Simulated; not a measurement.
**Rh: computed property card**

Rh:
```yaml
crystal:
  lattice:
    - [0.00000, 1.87690, 1.87690]
    - [1.87690, 0.00000, 1.87690]
    - [1.87690, 1.87690, 0.00000]
  atoms:
    - { symbol: Rh, position: [0.00000, 0.00000, 0.00000] }
```

Space group Fm-3m (No. 225), fcc (Cu type); conventional cell a = 3.754 Å, b = 3.754 Å, c = 3.754 Å, α = 90.00°, β = 90.00°, γ = 90.00°.

Method: LDA in a plane-wave PAW code. The cell and atoms are relaxed at this level. Other levels are named where they apply.

**Cell and energy**

```
Item                  Result
---------------  -----------
Volume per atom     13.22 Å³
Density          12.92 g/cm³
```

**Electronic structure**

```
Quantity                                                                    Value
------------------------------------  -------------------------------------------
Electronic character                                            metallic (no gap)
Density of states at the Fermi level  1.2 states/eV per atom (mean over ±0.08 eV)
```

**Mechanics**

```
Quantity                                                                       Value
--------------------------------------------  --------------------------------------
Bulk modulus (Birch–Murnaghan fit)                                           317 GPa
Pressure derivative B′                                                           5.1
Elastic constants (relaxed ions, GPa)                C11 = 499, C12 = 226, C44 = 221
Mechanical stability                          stable (all eigenvalues of C positive)
Hill bulk and shear moduli                                           317 and 182 GPa
Young's modulus                                                              459 GPa
Poisson's ratio                                                                 0.26
Debye temperature from the elastic constants                                   525 K
```

Measured values beside these (the calculation is for a static lattice, so differences also hold thermal and zero-point effects unless the basis says static lattice):

| quantity | measured | LDA | basis and source |
|---|---|---|---|
| a (Å) | 3.794 | 3.754 | static lattice; 0 K; static lattice: zero-point anharmonic expansion removed; as given in Daniel Mejia-Rodriguez, S. B. Trickey, Physical review. B. (2018), arXiv:1807.09216 |
| B₀ (GPa) | 271 | 317 | static lattice; 0 K; corrected for temperature and zero-point phonon effects; as given in H. Levämäki, M. P. J. Punkkinen, K. Kokko et al., Physical Review B (2014), arXiv:1402.3671 |
| C11 (GPa) | 413 | 499 | temperature not stated; as given in Michael J. Mehl, Dimitrios A. Papaconstantopoulos, Physical review. B, Condensed matter (1996), arXiv:mtrl-th/9602003 |
| C12 (GPa) | 194 | 226 | temperature not stated; as given in Michael J. Mehl, Dimitrios A. Papaconstantopoulos, Physical review. B, Condensed matter (1996), arXiv:mtrl-th/9602003 |
| C44 (GPa) | 184 | 221 | temperature not stated; as given in Michael J. Mehl, Dimitrios A. Papaconstantopoulos, Physical review. B, Condensed matter (1996), arXiv:mtrl-th/9602003 |

Symmetry was held in the LDA relaxation. No spin polarisation was allowed. As this level gives no gap, shear constants depend on the k-mesh and smearing (Fermi–Dirac, 0.1 eV here). On the denser mesh and wider smearing of the elastic run this cell carries a stress of 0.3 GPa. Spin–orbit coupling is left out wherever it is not named.

Potentials: the later of the program's two PAW sets.
